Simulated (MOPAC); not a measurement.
# MNDO run of H2SO4 (sulfuric acid)

Aim: a geometry optimisation of H2SO4 (sulfuric acid). 

The results are computed with MOPAC 23.2.5.

12 further runs of the same task are left out: 12 set aside as unsound or not needed.

**Experimental background.**

From NIST-JANAF tables, for the gas at 298.15 K: heat of formation -175.7 kcal/mol.

How close the calculation comes is told below.

## 1. Starting point

H2SO4: 7 atoms, total charge 0, spin state singlet. SMILES: `O=S(=O)(O)O`. All atoms were displaced at random from a relaxed shape. The run starts from this shape.

Bond lengths: O1–S2 1.396 Å, S2–O3 1.436 Å, S2–O4 1.576 Å, S2–O5 1.600 Å, O4–H6 0.952 Å, O5–H7 0.967 Å. Angles: O1–S2–O3 121.8°, O1–S2–O4 109.7°, O1–S2–O5 109.6°, O3–S2–O4 106.2°, O3–S2–O5 107.3°, O4–S2–O5 100.1°, S2–O4–H6 107.8°, S2–O5–H7 107.2°.

## 2. A geometry optimisation at MNDO

File calc.mop:

```
MULLIK DISP EF GRADIENTS GNORM=0.05 CYCLES=300 MNDO AUX(PRECISION=6) THREADS=1
optimise of H2O4S
O=S(=O)(O)O
O      0.342349 +1    -1.608536 +1     0.827519 +1
S     -0.013589 +1    -0.463068 +1     0.113323 +1
O     -0.947274 +1    -0.510946 +1    -0.976946 +1
O     -0.552534 +1     0.635530 +1     1.106534 +1
O      1.305947 +1     0.266072 +1    -0.422715 +1
H     -1.278197 +1     1.082236 +1     0.681018 +1
H      1.111482 +1     0.589043 +1    -1.313603 +1
```

Command:

```console
$ mopac calc.mop
```

calc.out:

```text
MOPAC v23.2.5
MNDO CALCULATION RESULTS

 *  MNDO       - The MNDO Hamiltonian to be used
 *  EF         - USE EF ROUTINE FOR MINIMUM SEARCH
 *  THREADS=1  - MULTI-THREADING NOT USED
 *  CYCLES=    - DO A MAXIMUM OF 300 STEPS
 *  GNORM      - EXIT WHEN GRADIENT NORM DROPS BELOW 0.050
 *  AUX        - OUTPUT AUXILIARY INFORMATION
 *  GRADIENTS  - ALL GRADIENTS TO BE PRINTED
 *  DISP       - PRINT DISPERSION AND HYDROGEN BOND ENERGIES
 *  MULLIK     - THE MULLIKEN ANALYSIS TO BE PERFORMED
MULLIK DISP EF GRADIENTS GNORM=0.05 CYCLES=300 MNDO AUX(PRECISION=6) THREADS=1
 optimise of H2O4S
 O=S(=O)(O)O
   ATOM   CHEMICAL          X               Y               Z
  NUMBER   SYMBOL      (ANGSTROMS)     (ANGSTROMS)     (ANGSTROMS)

     1       O          0.34234900  *  -1.60853600  *   0.82751900  *
     2       S         -0.01358900  *  -0.46306800  *   0.11332300  *
     3       O         -0.94727400  *  -0.51094600  *  -0.97694600  *
     4       O         -0.55253400  *   0.63553000  *   1.10653400  *
     5       O          1.30594700  *   0.26607200  *  -0.42271500  *
     6       H         -1.27819700  *   1.08223600  *   0.68101800  *
     7       H          1.11148200  *   0.58904300  *  -1.31360300  *

          CARTESIAN COORDINATES

    NO.       ATOM           X           Y           Z

     1         O          0.3423     -1.6085      0.8275
     2         S         -0.0136     -0.4631      0.1133
     3         O         -0.9473     -0.5109     -0.9769
     4         O         -0.5525      0.6355      1.1065
     5         O          1.3059      0.2661     -0.4227
     6         H         -1.2782      1.0822      0.6810
     7         H          1.1115      0.5890     -1.3136

           Empirical Formula: H2 O4 S  =     7 atoms

      MOLECULAR POINT GROUP   :   C1

      RHF CALCULATION, NO. OF DOUBLY OCCUPIED LEVELS = 16

          Geometry optimization using EF

          DIAGONAL MATRIX USED AS START HESSIAN

 CYCLE:     1 TIME:   0.000 TIME LEFT:  2.00D  GRAD.:   307.801 HEAT:  13.90810
 CYCLE:     2 TIME:   0.000 TIME LEFT:  2.00D  GRAD.:   180.237 HEAT:-0.8246964E-01
 CYCLE:     3 TIME:   0.008 TIME LEFT:  2.00D  GRAD.:    81.765 HEAT: -6.800922
 CYCLE:     4 TIME:   0.000 TIME LEFT:  2.00D  GRAD.:    79.639 HEAT: -8.567747
 CYCLE:     5 TIME:   0.000 TIME LEFT:  2.00D  GRAD.:    86.781 HEAT: -8.763834
 CYCLE:     6 TIME:   0.000 TIME LEFT:  2.00D  GRAD.:    88.571 HEAT: -9.297269
 CYCLE:     7 TIME:   0.000 TIME LEFT:  2.00D  GRAD.:    82.332 HEAT: -9.377926
 CYCLE:     8 TIME:   0.008 TIME LEFT:  2.00D  GRAD.:    35.098 HEAT: -10.73134
 CYCLE:     9 TIME:   0.000 TIME LEFT:  2.00D  GRAD.:    15.204 HEAT: -11.05659
 CYCLE:    10 TIME:   0.000 TIME LEFT:  2.00D  GRAD.:    10.097 HEAT: -11.25795
 CYCLE:    11 TIME:   0.000 TIME LEFT:  2.00D  GRAD.:    10.161 HEAT: -11.40687
 CYCLE:    12 TIME:   0.008 TIME LEFT:  2.00D  GRAD.:    12.254 HEAT: -11.46543
 CYCLE:    13 TIME:   0.000 TIME LEFT:  2.00D  GRAD.:     3.862 HEAT: -11.51905
 CYCLE:    14 TIME:   0.000 TIME LEFT:  2.00D  GRAD.:     3.574 HEAT: -11.54340
 CYCLE:    15 TIME:   0.000 TIME LEFT:  2.00D  GRAD.:     2.674 HEAT: -11.56223
 CYCLE:    16 TIME:   0.000 TIME LEFT:  2.00D  GRAD.:     1.417 HEAT: -11.56616
 CYCLE:    17 TIME:   0.000 TIME LEFT:  2.00D  GRAD.:     1.515 HEAT: -11.57022
 CYCLE:    18 TIME:   0.000 TIME LEFT:  2.00D  GRAD.:     2.307 HEAT: -11.57524
 CYCLE:    19 TIME:   0.000 TIME LEFT:  2.00D  GRAD.:     3.032 HEAT: -11.58448
 CYCLE:    20 TIME:   0.008 TIME LEFT:  2.00D  GRAD.:     2.891 HEAT: -11.59516
 CYCLE:    21 TIME:   0.000 TIME LEFT:  2.00D  GRAD.:     1.793 HEAT: -11.60652
 CYCLE:    22 TIME:   0.000 TIME LEFT:  2.00D  GRAD.:     1.751 HEAT: -11.61111
 CYCLE:    23 TIME:   0.000 TIME LEFT:  2.00D  GRAD.:     1.891 HEAT: -11.61979
 CYCLE:    24 TIME:   0.000 TIME LEFT:  2.00D  GRAD.:     0.764 HEAT: -11.62191
 CYCLE:    25 TIME:   0.000 TIME LEFT:  2.00D  GRAD.:     1.407 HEAT: -11.62159
 CYCLE:    26 TIME:   0.000 TIME LEFT:  2.00D  GRAD.:     0.283 HEAT: -11.62315
 CYCLE:    27 TIME:   0.008 TIME LEFT:  2.00D  GRAD.:     0.107 HEAT: -11.62317
 CYCLE:    28 TIME:   0.000 TIME LEFT:  2.00D  GRAD.:     0.064 HEAT: -11.62316
 CYCLE:    29 TIME:   0.000 TIME LEFT:  2.00D  GRAD.:     0.050 HEAT: -11.62313

     GRADIENT =  0.04955 IS LESS THAN CUTOFF =  0.05000

 -------------------------------------------------------------------------------
 MULLIK DISP EF GRADIENTS GNORM=0.05 CYCLES=300 MNDO AUX(PRECISION=6) THREADS=1
 optimise of H2O4S
 O=S(=O)(O)O

     GEOMETRY OPTIMISED USING EIGENVECTOR FOLLOWING (EF).
     SCF FIELD WAS ACHIEVED

                              MNDO CALCULATION

          FINAL HEAT OF FORMATION =        -11.62313 KCAL/MOL =     -48.63117 KJ/MOL

          TOTAL ENERGY            =     -35502.45070 KCAL/MOL = ELECTRONIC ENERGY + CORE-CORE REPULSION
          ENERGY OF ATOMS         =      35490.82757 KCAL/MOL
                              SUM =        -11.62313 KCAL/MOL
          DISPERSION ENERGY       =          0.00000 KCAL/MOL
                              SUM =        -11.62313 KCAL/MOL = FINAL HEAT OF FORMATION

          TOTAL ENERGY            =      -1539.53197 EV
          ELECTRONIC ENERGY       =      -4197.67341 EV
          CORE-CORE REPULSION     =       2658.14144 EV
          COSMO AREA              =        100.78 SQUARE ANGSTROMS
          COSMO VOLUME            =         83.59 CUBIC ANGSTROMS

          GRADIENT NORM           =          0.04955          =       0.01873 PER ATOM
          IONIZATION POTENTIAL    =         12.524405 EV
          HOMO LUMO ENERGIES (EV) =        -12.524 -2.068
          NO. OF FILLED LEVELS    =         16
          MOLECULAR WEIGHT        =         98.0734         POINT GROUP:  Cs

          MOLECULAR DIMENSIONS (Angstroms)

            Atom       Atom       Distance
            H     7    H     6     3.55428
            O     1    H     7     2.78804
            O     5    O     3     2.20873

          SCF CALCULATIONS        =         35

          WALL-CLOCK TIME         =      0.047 SECONDS
          COMPUTATION TIME        =      0.044 SECONDS

       FINAL  POINT  AND  DERIVATIVES

   PARAMETER     ATOM    TYPE            VALUE        GRADIENT
      1          1  O    CARTESIAN X     0.383163     -0.020604  KCAL/ANGSTROM
      2          1  O    CARTESIAN Y    -1.674268     -0.016289  KCAL/ANGSTROM
      3          1  O    CARTESIAN Z     0.888734     -0.020756  KCAL/ANGSTROM
      4          2  S    CARTESIAN X    -0.024120     -0.004153  KCAL/ANGSTROM
      5          2  S    CARTESIAN Y    -0.450711      0.000414  KCAL/ANGSTROM
      6          2  S    CARTESIAN Z     0.095209     -0.012475  KCAL/ANGSTROM
      7          3  O    CARTESIAN X    -1.003354     -0.000185  KCAL/ANGSTROM
      8          3  O    CARTESIAN Y    -0.529643      0.020256  KCAL/ANGSTROM
      9          3  O    CARTESIAN Z    -1.060481      0.002000  KCAL/ANGSTROM
     10          4  O    CARTESIAN X    -0.572644      0.006354  KCAL/ANGSTROM
     11          4  O    CARTESIAN Y     0.677902     -0.009182  KCAL/ANGSTROM
     12          4  O    CARTESIAN Z     1.134812      0.011925  KCAL/ANGSTROM
     13          5  O    CARTESIAN X     1.325326      0.013504  KCAL/ANGSTROM
     14          5  O    CARTESIAN Y     0.284535      0.005257  KCAL/ANGSTROM
     15          5  O    CARTESIAN Z    -0.447060      0.012077  KCAL/ANGSTROM
     16          6  H    CARTESIAN X    -1.369626      0.005392  KCAL/ANGSTROM
     17          6  H    CARTESIAN Y     1.130293      0.005651  KCAL/ANGSTROM
     18          6  H    CARTESIAN Z     0.894704      0.003924  KCAL/ANGSTROM
     19          7  H    CARTESIAN X     1.326042     -0.000308  KCAL/ANGSTROM
     20          7  H    CARTESIAN Y     0.565297     -0.006106  KCAL/ANGSTROM
     21          7  H    CARTESIAN Z    -1.351869      0.003306  KCAL/ANGSTROM

   ATOM   CHEMICAL          X               Y               Z
  NUMBER   SYMBOL      (ANGSTROMS)     (ANGSTROMS)     (ANGSTROMS)

     1       O          0.38316269  *  -1.67426842  *   0.88873375  *
     2       S         -0.02411970  *  -0.45071063  *   0.09520872  *
     3       O         -1.00335382  *  -0.52964253  *  -1.06048137  *
     4       O         -0.57264435  *   0.67790165  *   1.13481237  *
     5       O          1.32532585  *   0.28453477  *  -0.44705952  *
     6       H         -1.36962640  *   1.13029332  *   0.89470360  *
     7       H          1.32604184  *   0.56529685  *  -1.35186860  *

                             CARTESIAN COORDINATES

   1    O        0.383162688    -1.674268418     0.888733750
   2    S       -0.024119704    -0.450710634     0.095208725
   3    O       -1.003353825    -0.529642534    -1.060481368
   4    O       -0.572644354     0.677901653     1.134812368
   5    O        1.325325850     0.284534773    -0.447059520
   6    H       -1.369626400     1.130293318     0.894703598
   7    H        1.326041839     0.565296853    -1.351868603

           Empirical Formula: H2 O4 S  =     7 atoms

      MOLECULAR POINT GROUP   :   Cs

                  EIGENVALUES
 -42.83516 -41.35153 -39.04181 -38.85581 -25.35688 -21.27428 -20.15084 -17.92776
 -17.16299 -15.69270 -14.64264 -14.61774 -12.99435 -12.87440 -12.61952 -12.52441
  -2.06750   0.01705   1.32101   3.06731   4.29252   4.61883

              NET ATOMIC CHARGES AND DIPOLE CONTRIBUTIONS

  ATOM NO.   TYPE          CHARGE      No. of ELECS.   s-Pop       p-Pop
    1          O          -0.598838        6.5988     1.96070     4.63813
    2          S           1.745182        4.2548     1.49539     2.75943
    3          O          -0.690282        6.6903     1.96084     4.72945
    4          O          -0.473350        6.4733     1.85185     4.62150
    5          O          -0.473713        6.4737     1.85186     4.62185
    6          H           0.245482        0.7545     0.75452
    7          H           0.245519        0.7545     0.75448
 DIPOLE           X         Y         Z       TOTAL
 POINT-CHG.     0.258     2.604    -0.344     2.640
 HYBRID        -0.652     0.636    -0.946     1.313
 SUM           -0.394     3.240    -1.290     3.510

          ATOMIC ORBITAL ELECTRON POPULATIONS

     Atom    s        px        py        pz
    1  O   1.96070   1.83247   1.16202   1.64365
    2  S   1.49539   0.90426   0.91678   0.93838
    3  O   1.96084   1.48478   1.91188   1.33279
    4  O   1.85185   1.49098   1.57038   1.56014
    5  O   1.85186   1.44716   1.80800   1.36669
    6  H   0.75452
    7  H   0.75448

           MULLIKEN POPULATION ANALYSIS

        MULLIKEN POPULATIONS AND CHARGES

      NO.  ATOM   POPULATION      CHARGE
        1    O     6.607397     -0.607397
        2    S     4.204682      1.795318
        3    O     6.700955     -0.700955
        4    O     6.542046     -0.542046
        5    O     6.542409     -0.542409
        6    H     0.701274      0.298726
        7    H     0.701235      0.298765

          Chemical-Potential Equalization

          Energy                    =                  NaN   kcal/mol
          Pot(1)                    =                  NaN   eV
          Dipole correction(1)      =                  NaN   au

 *                    *
 * JOB ENDED NORMALLY *
 *                    *

 TOTAL JOB TIME:             0.05 SECONDS

 == MOPAC DONE ==
```

Wall time 0.06 s (1 thread of Arm Neoverse V1, shared host).

Steps, from the record of the run:

```tsv
step	energy from the first frame kept (eV)	largest force (eV/Å)
0	0.0000	9.7821
2	-0.8980	2.0776
4	-0.9831	2.4523
6	-1.0098	1.9357
8	-1.0826	0.3540
10	-1.0978	0.2205
12	-1.1026	0.1042
14	-1.1045	0.0638
16	-1.1048	0.0300
18	-1.1055	0.0674
20	-1.1064	0.0490
22	-1.1070	0.0558
24	-1.1071	0.0316
26	-1.1071	0.0025
28	-1.1071	0.0015
```

After the run. Bond lengths: O1–S2 1.514 Å, S2–O3 1.517 Å, S2–O4 1.630 Å, S2–O5 1.630 Å, O4–H6 0.947 Å, O5–H7 0.947 Å. Angles: O1–S2–O3 122.1°, O1–S2–O4 108.4°, O1–S2–O5 108.4°, O3–S2–O4 107.7°, O3–S2–O5 107.7°, O4–S2–O5 100.3°, S2–O4–H6 116.9°, S2–O5–H7 116.9°.

## 3. Results

Level: MNDO.

```
               quantity           value
total energy at the end    -56.57676 Eh
          dipole moment          3.51 D
            HOMO energy       -12.52 eV
            LUMO energy        -2.07 eV
          HOMO–LUMO gap        10.46 eV
      heat of formation  -11.6 kcal/mol
```

What this shows: At the final geometry: Bond lengths: O1–S2 1.514 Å, S2–O3 1.517 Å, S2–O4 1.630 Å, S2–O5 1.630 Å, O4–H6 0.947 Å, O5–H7 0.947 Å. Angles: O1–S2–O3 122.1°, O1–S2–O4 108.4°, O1–S2–O5 108.4°, O3–S2–O4 107.7°, O3–S2–O5 107.7°, O4–S2–O5 100.3°, S2–O4–H6 116.9°, S2–O5–H7 116.9°. The optimisation took 28 steps and changed the energy by -1.107 eV. Mulliken charges run from -0.70 on O3 to +1.80 on S2. The measured heat of formation at 298 K is -175.7 kcal/mol (NIST-JANAF tables); the method is off by +164.1 kcal/mol.
